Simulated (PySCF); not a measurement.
**N2O (nitrous oxide) at PBE/cc-pVTZ**

Aim: the vertical ionisation energy of N2O (nitrous oxide) at PBE/cc-pVTZ, from 2 runs. Input form: a Python script.

The results are computed with PySCF 2.14.0.

1 further run of the same task is left out (set aside as unsound or not needed).

**Experimental background.**

From NIST CCCBDB, for the gas: dipole moment 0.17 D.

The runs below are set against these values where they give the same quantity.

## 1. Starting point

The species is N2O (3 atoms), meant as a singlet with charge 0. As SMILES, `N#[N+][O-]`. The shape is that of a PBE0-D4/def2-TZVP optimisation.

Bond lengths: N1–N2 1.118 Å, N2–O3 1.174 Å. Angles: N1–N2–O3 180.0°.

## 2. The energy at PBE/cc-pVTZ

input.py

```python
from pyscf import gto, dft

mol = gto.M(
    atom='''
N     -0.966973     1.892183    -0.317285
N     -0.015874     0.031180    -0.005291
O      0.982847    -1.923363     0.322576
''',
    max_memory=1860,
    basis='cc-pvtz',
    charge=0,
    verbose=3,
    unit='bohr',
)

myscf = dft.RKS(mol, xc='pbe')
myscf.grids.level = 5
myscf.conv_tol = 1e-10
myscf.kernel()
if not myscf.converged:
    myscf = myscf.newton().run(myscf.mo_coeff, myscf.mo_occ)

energy = myscf.e_tot
print('E(%s) = %.9f' % ('PBE', energy))
```

On the command line:

```
$ OMP_NUM_THREADS=1 python input.py
```

Log:

```text
converged SCF energy = -184.55944949834
E(PBE) = -184.559449498
```

Wall time 3.9 s (1 thread of AMD EPYC 9B45 (Zen 5), shared host); peak memory 0.43 GiB.

## 3. The doublet cation

job.py

```python
from pyscf import gto, dft

mol = gto.Mole()
mol.atom = '''
N     -0.966973     1.892183    -0.317285
N     -0.015874     0.031180    -0.005291
O      0.982847    -1.923363     0.322576
'''
mol.basis = 'cc-pvtz'
mol.spin = 1
mol.charge = 1
mol.max_memory = 1860
mol.unit = 'bohr'
mol.verbose = 3
mol.build()

calc0 = dft.UKS(mol, xc='pbe')
calc0.grids.level = 5
calc0.conv_tol = 1e-10
calc0.kernel()
if not calc0.converged:
    calc0 = calc0.newton().run(calc0.mo_coeff, calc0.mo_occ)

e_final = calc0.e_tot
print('E = %.10f Eh' % e_final)
```

On the command line:

```
$ OMP_NUM_THREADS=1 python job.py
```

Log:

```text
converged SCF energy = -184.086567488997  <S^2> = 0.75791634  2S+1 = 2.0079007
E = -184.0865674890 Eh
```

Run time: 6.3 s. Hardware: 1 thread of AMD EPYC 9B45 (Zen 5), shared host; peak memory 0.44 GiB.

## 4. What came out

At PBE/cc-pVTZ:

```
                                          quantity          value
                         singlet N2O: total energy  -184.55945 Eh
                        singlet N2O: dipole moment         0.19 D
                          singlet N2O: HOMO energy       -8.26 eV
                          singlet N2O: LUMO energy       -1.18 eV
                        singlet N2O: HOMO–LUMO gap        7.07 eV
                      doublet cation: total energy  -184.08657 Eh
doublet cation: HOMO energy (highest over α and β)      -17.96 eV
 doublet cation: LUMO energy (lowest over α and β)      -17.48 eV
                              doublet cation: ⟨S²⟩          0.758
vertical ionisation energy (to the doublet cation)      12.868 eV
```

**Reading.** The vertical ionisation energy comes to 12.87 eV (1242 kJ/mol). −ε(HOMO) before ionisation, 8.26 eV, is 4.61 eV below this ionisation energy. At PBE/cc-pVTZ: Experiment gives 0.17 D for the dipole moment (NIST CCCBDB), so the computed value is 0.02 D (15 %) too high.
